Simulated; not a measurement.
# Al₂ (singlet): one geometry, many settings at distance Al1–Al2 = 3.753 Å

Aim: run Al₂ (singlet) at one geometry under a spread of methods and options, and see what each costs and gives.

The runs use an electronic-structure code, Gaussian basis; the settings change from run to run.

18 further runs of the same task are left out: 1 for a mislabelled method, 13 that didn't finish, 4 set aside as unsound or not needed.

### 1 The geometry

The geometry derives from a PBE0/def2-TZVP stationary point (not a proven minimum). One bond is set to the value named and the two fragments are kept rigid.

2 atoms, charge 0, spin multiplicity 1.

Atoms are counted from 1 here; the program's logs count them from 0.

No contacts short enough for the rule that draws bonds.

Geometry (Å):

```xyz
2
Al2
Al    0.0000    0.0000    0.0000
Al    0.0000    0.0000    3.7530
```

### 2 NEVPT2(2,3)/STO-3G

in.yaml reads:

```yaml
crystal:
  periodic: [false, false, false]
  atoms:
    - {symbol: Al, position_ang: [0.000000, 0.000000, 0.000000]}
    - {symbol: Al, position_ang: [0.000000, 0.000000, 3.753000]}
basis:
  gaussian: {orbitals: STO-3G}
correlation: {method: sc_nevpt2, electrons: outside_noble_gas, active_space: {window: {electrons: 2, orbitals: 3}}}
accuracy: high
```

On the command line:

```console
$ dft run in.yaml --threads 1 --pin off --events-out ev --progress --plain --max-ram 2393MiB
```

The program printed:

```text
Functional definition: HF
  name "HF"
  cite "Fock, Z. Phys. 61, 126 (1930) doi:10.1007/BF01340294"
  parent pbe
  exchange = exact_x
  correlation = 0
273 factors; integrals over basis functions are off by at most 3.7e-9 eV
mean field evaluation 1: about -12997.0753 eV, gradient 3.1e0 eV
mean field evaluation 2: about -12997.0769 eV, gradient 3.1e0 eV
mean field evaluation 4: about -12997.1401 eV, gradient 3.5e-2 eV
mean field evaluation 8: about -12997.1401 eV, gradient 1.7e-7 eV
mean field -12997.14014288 eV, -477.6360904729 hartree, gradient 1.3e-8 eV, S^2 0.000000; 0 other end points of the search recorded, 0 dependent functions left out; unrestricted orbitals would lower it
reference -12997.14014288 eV, -477.6360904729 hartree; 13, 13 occupied and 5, 5 virtual orbitals, 273 factors
state -12999.66582813 eV, -477.7289076940 hartree
state -12999.66582813 eV, -477.7289076940 hartree; corrected -13000.42996616 eV, -477.7569892486 hartree
Total energy: -13000.42996616 eV, -477.7569892486 hartree
```

Run time: 0.24 s. Hardware: 1 thread of Arm Neoverse V1, shared host.

From the report: 3 determinants; active occupations 1.46, 0.54, 0.00.

### 3 CCSDT(Q) on RHF/def2-SVP

in.yaml reads:

```yaml
crystal:
  periodic: [false, false, false]
  atoms:
    - {symbol: Al, position_ang: [0.000000, 0.000000, 0.000000]}
    - {symbol: Al, position_ang: [0.000000, 0.000000, 3.753000]}
basis:
  gaussian: {orbitals: def2-SVP, point_charges: [{charge: -0.50, position_ang: [4.214, -0.644, 0.896]}]}
magnetization: {spin_polarized: false}
correlation: {method: ccsdt_q, electrons: valence}
scf: {omitted_lower_state_checks: [cluster_reference]}
output: {forces: true}
```

The command is unchanged.

The program printed, shortened:

```text
Functional definition: HF
  name "HF"
  cite "Fock, Z. Phys. 61, 126 (1930) doi:10.1007/BF01340294"
  parent pbe
[...]
519 factors; integrals over basis functions are off by at most 1.1e-7 eV
[...]
mean field -13158.74055728 eV, -483.5747961655 hartree, gradient 6.7e-6 eV, S^2 0.000000; 2 other end points of the search recorded, 0 dependent functions left out; unrestricted orbitals would lower it
10 core orbitals not correlated: weight in the atoms' cores, before any rotation towards them, 1.000 or more for the frozen orbitals, at most 0.000 for the correlated occupied ones
reference -13158.74055728 eV, -483.5747961655 hartree; 3, 3 occupied and 23, 23 virtual orbitals, 519 factors
second order -2.08226512 eV of doubles, -0.00000000 eV of singles
cycle   1  -2.63259464 eV  change   -5.5e-1 eV  update   1.1e-1
[...]
cycle  32  -3.20667522 eV  change   -2.0e-7 eV  update   3.9e-7
perturbative correction -0.01025622 eV, -0.0003769091 hartree
[...]
Total energy: -13161.95748872 eV, -483.6930162153 hartree
Atom 0 at     0.000000     0.000000     0.000000 Å, force     0.049963    -0.007636     0.599833 eV/Å
Atom 1 at     0.000000     0.000000     3.753000 Å, force     0.014330    -0.002190    -0.598924 eV/Å
Dipole moment:     0.162295    -0.024803    -0.098772 e Å
Checks for a lower state left out: cluster_reference
```

Wall time 5.5 s (1 thread of Arm Neoverse V1, shared host).

From the report: correlation -3.2169 eV; T1 0.029; largest double amplitude 0.28.

### 4 MRCISD+Q(relaxed)(6,4)/cc-pVDZ

in.yaml reads:

```yaml
crystal:
  periodic: [false, false, false]
  atoms:
    - {symbol: Al, position_ang: [0.000000, 0.000000, 0.000000]}
    - {symbol: Al, position_ang: [0.000000, 0.000000, 3.753000]}
basis:
  gaussian: {orbitals: cc-pVDZ}
correlation: {method: fic_mrcisd_q_relaxed, electrons: valence, active_space: {window: {electrons: 6, orbitals: 4}}}
accuracy: high
```

Launched as before.

The program printed, shortened:

```text
Functional definition: HF
  name "HF"
  cite "Fock, Z. Phys. 61, 126 (1930) doi:10.1007/BF01340294"
  parent pbe
[...]
683 factors; integrals over basis functions are off by at most 2.2e-9 eV
[...]
mean field -13163.15952629 eV, -483.7371902812 hartree, gradient 1.4e-8 eV, S^2 0.000000; 2 other end points of the search recorded, 0 dependent functions left out; unrestricted orbitals would lower it
reference -13163.15952629 eV, -483.7371902812 hartree; 13, 13 occupied and 23, 23 virtual orbitals, 683 factors
state -13163.75130865 eV, -483.7589378819 hartree
contracted CI cycle   1: correlation 0.00000000 eV, 0.0000000000 hartree, residual 7.84e0 eV
contracted CI cycle   2: correlation -2.42180936 eV, -0.0889998526 hartree, residual 2.03e0 eV
contracted CI cycle   3: correlation -2.59476978 eV, -0.0953560305 hartree, residual 8.16e-1 eV
[...]
contracted CI cycle  16: correlation -2.68962847 eV, -0.0988420233 hartree, residual 4.71e-4 eV
contracted CI cycle  17: correlation -2.68962848 eV, -0.0988420237 hartree, residual 2.35e-4 eV
contracted CI cycle  18: correlation -2.68962849 eV, -0.0988420238 hartree, residual 1.12e-4 eV
contracted CI cycle  19: correlation -2.68962849 eV, -0.0988420238 hartree, residual 4.75e-5 eV
contracted CI cycle  20: correlation -2.68962849 eV, -0.0988420238 hartree, residual 2.01e-5 eV
contracted CI cycle  21: correlation -2.68962849 eV, -0.0988420238 hartree, residual 8.84e-6 eV
contracted CI cycle  22: correlation -2.68962849 eV, -0.0988420238 hartree, residual 4.60e-6 eV
contracted CI cycle  23: correlation -2.68962849 eV, -0.0988420238 hartree, residual 2.31e-6 eV
state -13163.56907397 eV, -483.7522408807 hartree; corrected -13166.70945592 eV, -483.8676477889 hartree
state -13163.75130865 eV, -483.7589378819 hartree; corrected -13166.72433051 eV, -483.8681944199 hartree
Total energy: -13166.72433051 eV, -483.8681944199 hartree
```

Wall time 2.6 s (1 thread of Arm Neoverse V1, shared host).

From the report: 8 determinants; active occupations 2.00, 2.00, 1.85, 0.15.

### 5 CCSDT(Q)/6-31G

in.yaml reads:

```yaml
crystal:
  periodic: [false, false, false]
  atoms:
    - {symbol: Al, position_ang: [0.000000, 0.000000, 0.000000]}
    - {symbol: Al, position_ang: [0.000000, 0.000000, 3.753000]}
basis:
  gaussian: {orbitals: 6-31G}
magnetization: {spin_polarized: false}
hamiltonian: {xc: {name: B3LYP}}
correlation: {method: ccsdt_q, electrons: outside_noble_gas}
accuracy: high
output: {forces: true}
```

Launched as before.

The program printed, shortened:

```text
Functional definition: B3LYP
  name "B3LYP"
  cite "Stephens, Devlin, Chabalowski & Frisch, J. Phys. Chem. 98, 11623 (1994) doi:10.1021/j100096a001"
  cite "Becke, Phys. Rev. A 38, 3098 (1988) doi:10.1103/PhysRevA.38.3098"
  cite "Lee, Yang & Parr, Phys. Rev. B 37, 785 (1988) doi:10.1103/PhysRevB.37.785"
  cite "Vosko, Wilk & Nusair, Can. J. Phys. 58, 1200 (1980) doi:10.1139/p80-159"
[...]
509 factors; integrals over basis functions are off by at most 3.7e-9 eV
[...]
mean field -13190.85673110 eV, -484.7550437843 hartree, gradient 5.2e-9 eV, S^2 0.000000; 7 other end points of the search recorded, 0 dependent functions left out; unrestricted orbitals would lower it
10 core orbitals not correlated: weight in the atoms' cores, before any rotation towards them, 1.000 or more for the frozen orbitals, at most 0.000 for the correlated occupied ones
reference -13161.94585760 eV, -483.6925887796 hartree; 3, 3 occupied and 13, 13 virtual orbitals, 509 factors
second order -1.48098478 eV of doubles, -0.09819135 eV of singles
cycle   1  -2.06954681 eV  change   -5.0e-1 eV  update   1.0e-1
[...]
cycle  37  -2.48041632 eV  change  -1.3e-10 eV  update  6.7e-10
perturbative correction -0.00805162 eV, -0.0002958914 hartree
[...]
Total energy: -13164.43432554 eV, -483.7840382895 hartree
Atom 0 at     0.000000     0.000000     0.000000 Å, force     0.000000     0.000000     0.335945 eV/Å
Atom 1 at     0.000000     0.000000     3.753000 Å, force     0.000000    -0.000000    -0.335945 eV/Å
Dipole moment:    -0.000000     0.000000     0.000000 e Å
```

Wall time 7 s (1 thread of Arm Neoverse V1, shared host).

From the report: correlation -2.4885 eV; T1 0.017; largest double amplitude 0.27. The orbitals are Kohn-Sham ones, so correlation energy and T1 don't compare with those on Hartree-Fock orbitals.

### 6 BCCD(T) on UHF/cc-pVDZ

in.yaml reads:

```yaml
crystal:
  periodic: [false, false, false]
  atoms:
    - {symbol: Al, position_ang: [0.000000, 0.000000, 0.000000]}
    - {symbol: Al, position_ang: [0.000000, 0.000000, 3.753000]}
basis:
  gaussian: {orbitals: cc-pVDZ}
magnetization: {spin_polarized: true, initial_magnetization: 0}
correlation: {method: bccd_t, electrons: all, diis_vectors: 12}
output: {forces: true}
```

Launched as before.

The program printed, shortened:

```text
Functional definition: HF
  name "HF"
  cite "Fock, Z. Phys. 61, 126 (1930) doi:10.1007/BF01340294"
  parent pbe
[...]
364 factors; integrals over basis functions are off by at most 9.1e-4 eV
[...]
mean field -13163.61069967 eV, -483.7537705969 hartree, gradient 5.2e-6 eV, S^2 1.022487; 35 other end points of the search recorded, 0 dependent functions left out
determinant -13163.61069967 eV, -483.7537705969 hartree, with singles and doubles -13166.58748659 eV, -483.8631654985 hartree
determinant -13163.58173545 eV, -483.7527061814 hartree, with singles and doubles -13166.48391755 eV, -483.8593594066 hartree
determinant -13163.43886806 eV, -483.7474559020 hartree, with singles and doubles -13166.30399684 eV, -483.8527474424 hartree
determinant -13163.39240050 eV, -483.7457482507 hartree, with singles and doubles -13166.62974134 eV, -483.8647183320 hartree
[...]
determinant -13163.36498595 eV, -483.7447407843 hartree, with singles and doubles -13166.24139999 eV, -483.8504470509 hartree
determinant -13163.35238785 eV, -483.7442778127 hartree, with singles and doubles -13166.24812991 eV, -483.8506943708 hartree
determinant -13163.25904829 eV, -483.7408476471 hartree, with singles and doubles -13166.47580016 eV, -483.8590610981 hartree
reference -13163.61069967 eV, -483.7537705969 hartree; 13, 13 occupied and 23, 23 virtual orbitals, 364 factors
second order -2.01280374 eV of doubles, -0.00000000 eV of singles
cycle   1  -3.18478739 eV  change   -1.5e-1 eV  update   8.7e-2
[...]
cycle   9  -3.06719624 eV  change   -7.8e-9 eV  update   2.9e-8
perturbative correction -0.14768476 eV, -0.0054273148 hartree
[...]
Total energy: -13166.82558067 eV, -483.8719152947 hartree
Atom 0 at     0.000000     0.000000     0.000000 Å, force    -0.000000     0.000000     0.603324 eV/Å
Atom 1 at     0.000000     0.000000     3.753000 Å, force     0.000000     0.000000    -0.603324 eV/Å
Dipole moment:    -0.000000     0.000000    -0.000000 e Å
```

Wall time 62 s (1 thread of Arm Neoverse V1, shared host).

From the report: ⟨S²⟩ of the determinant 1.022 (pure singlet: 0.00); correlation -3.2149 eV; largest double amplitude 0.23. The determinant is far from a pure spin state, so its energy mixes those of several spin states (harmless only where they are near-degenerate, as at dissociation).

### 7 CCSDT(Q)/B/cc-pVDZ

in.yaml, as its differences from that of step 6:

```diff
@@ -8,3 +8,5 @@
 magnetization: {spin_polarized: true, initial_magnetization: 0}
-correlation: {method: bccd_t, electrons: all, diis_vectors: 12}
-output: {forces: true}
+hamiltonian: {xc: {name: r2SCAN}}
+correlation: {method: ccsdt_q_b, electrons: outside_noble_gas}
+accuracy: high
+scf: {omitted_lower_state_checks: [cluster_reference]}
```

Same command.

The program printed, shortened:

```text
Functional definition: r2SCAN
  name "r2SCAN"
  cite "Furness, Kaplan, Ning, Perdew & Sun, J. Phys. Chem. Lett. 11, 8208 (2020) doi:10.1021/acs.jpclett.0c02405"
  cite "Furness, Kaplan, Ning, Perdew & Sun, J. Phys. Chem. Lett. 11, 9248 (2020) doi:10.1021/acs.jpclett.0c03077"
  parent r2scan
[...]
683 factors; integrals over basis functions are off by at most 2.2e-9 eV
[...]
mean field -13188.98767448 eV, -484.6863572201 hartree, gradient 3.9e-8 eV, S^2 0.934257; 27 other end points of the search recorded, 0 dependent functions left out
10 core orbitals not correlated: weight in the atoms' cores, before any rotation towards them, 1.000 or more for the frozen orbitals, at most 0.000 for the correlated occupied ones
reference -13163.23258453 eV, -483.7398751219 hartree; 3, 3 occupied and 23, 23 virtual orbitals, 683 factors
second order -2.14559030 eV of doubles, -0.10276761 eV of singles
cycle   1  -2.77759362 eV  change   -5.3e-1 eV  update   1.0e-1
[...]
cycle  81  -3.35291522 eV  change  -2.0e-10 eV  update  2.1e-10
perturbative correction -0.01002705 eV, -0.0003684873 hartree
Total energy: -13166.59552680 eV, -483.8634609710 hartree
Checks for a lower state left out: cluster_reference
```

Run time: 89 s. Hardware: 1 thread of Arm Neoverse V1, shared host.

From the report: ⟨S²⟩ of the determinant 0.934 (pure singlet: 0.00); correlation -3.3629 eV; T1 0.132; largest double amplitude 0.17. The determinant is far from a pure spin state, so its energy mixes those of several spin states (harmless only where they are near-degenerate, as at dissociation). The orbitals are Kohn-Sham ones, so correlation energy and T1 don't compare with those on Hartree-Fock orbitals.

### 8 All runs side by side

Where basis and cores are those of an earlier FCI/cc-pVDZ run (-13166.6538 eV), and the state is the same kind, the miss against it is given.

| level | correlated | functions | energy (eV) | from FCI (meV) | time |
| --- | --- | --- | --- | --- | --- |
| NEVPT2(2,3)/STO-3G | outside noble gas | 18 | -13000.4300 |  | 0.24 s |
| CCSDT(Q) on RHF/def2-SVP (beside a point charge) | valence | 36 | -13161.9575 |  | 5.5 s |
| MRCISD+Q(relaxed)(6,4)/cc-pVDZ | valence | 36 | -13166.7243 |  | 2.6 s |
| CCSDT(Q)/6-31G (on B3LYP orbitals) | outside noble gas | 26 | -13164.4343 |  | 7 s |
| BCCD(T) on UHF/cc-pVDZ | all | 36 | -13166.8256 |  | 62 s |
| CCSDT(Q)/B/cc-pVDZ (on r2SCAN orbitals) | outside noble gas | 36 | -13166.5955 | 58.3 | 89 s |

### 9 Results

```
quantity                                          value
    runs                                              6
quickest                     NEVPT2(2,3)/STO-3G, 0.24 s
 slowest  CCSDT(Q)/B/cc-pVDZ (on r2SCAN orbitals), 89 s
```

What this shows: Total energies in different bases, with other cores or another treatment of relativity can't be set against each other. CCSDT(Q)/B/cc-pVDZ (on r2SCAN orbitals) took 371 times as long as NEVPT2(2,3)/STO-3G; the jobs differ in more than the method. Cores frozen from Kohn-Sham orbitals shift the total energy.
